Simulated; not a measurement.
According to plane-wave PAW PBEsol, ZnGeP₂ in the chalcopyrite structure (I-42d) relaxes to a = 5.424 Å, c = 10.710 Å. Zn has 4 nearest neighbours from 2.34 Å (tetrahedral); Ge has 4 nearest neighbours from 2.33 Å (tetrahedral); P has 4 nearest neighbours from 2.33 Å (tetrahedral). Its formation energy from the elements is -0.21 eV/atom, with no fitted shifts.

The Kohn–Sham gap is 1.07 eV (indirect). The valence maximum lies at Γ and the conduction minimum on the M–S line, 34 % of the way from M (4 equivalent valleys). HSE06 on the same cell gives 1.85 eV. Gap from PBEsol with spin–orbit coupling: 1.06 eV. Electrons at the band edge weigh 0.26, 0.27, 0.96 mₑ (principal values). The hole mass is 0.096, 0.34, 0.34 mₑ (principal values).

An equation-of-state fit gives a bulk modulus of 83.2 GPa. The relaxed-ion elastic constants in GPa are C11 = 131, C12 = 59.1, C13 = 60.2, C33 = 130, C44 = 66.1, C66 = 65.6. The elastic constants imply a Debye temperature near 427 K. Perturbation theory gives ε∞ = 12.2 (xx = yy), 12.5 (zz). Born charges are Zn +1.50, Ge +2.10, P -1.80 e. Bader charges are Zn +0.55, Ge +0.68, P -0.62 e.

Measured, for comparison: gap (eV) 2.05 [pseudodirect; temperature not stated; sources disagree; as given in Sergey N. Rashkeev, Sukit Limpijumnong, Walter R. L. Lambrecht, Physical review. B, Condensed matter (1999), arXiv:cond-mat/9809378] against 1.07 (1.06 with spin–orbit coupling); HSE06 1.85; a (Å) 5.463 [temperature not stated; as given in Sergey N. Rashkeev, Sukit Limpijumnong, Walter R. L. Lambrecht, Physical review. B, Condensed matter (1999), arXiv:cond-mat/9809378] against 5.424; c (Å) 10.740 [temperature not stated; as given in Sergey N. Rashkeev, Sukit Limpijumnong, Walter R. L. Lambrecht, Physical review. B, Condensed matter (1999), arXiv:cond-mat/9809378] against 10.710. The calculation is for a static lattice.

The PBEsol relaxation kept the symmetry of its start. The references are the lowest solids computed at this level, not always the standard phases. Scalar-relativistic: spin–orbit coupling is off unless named, which matters more the heavier the elements.

Potentials: the later of the program's two PAW sets.
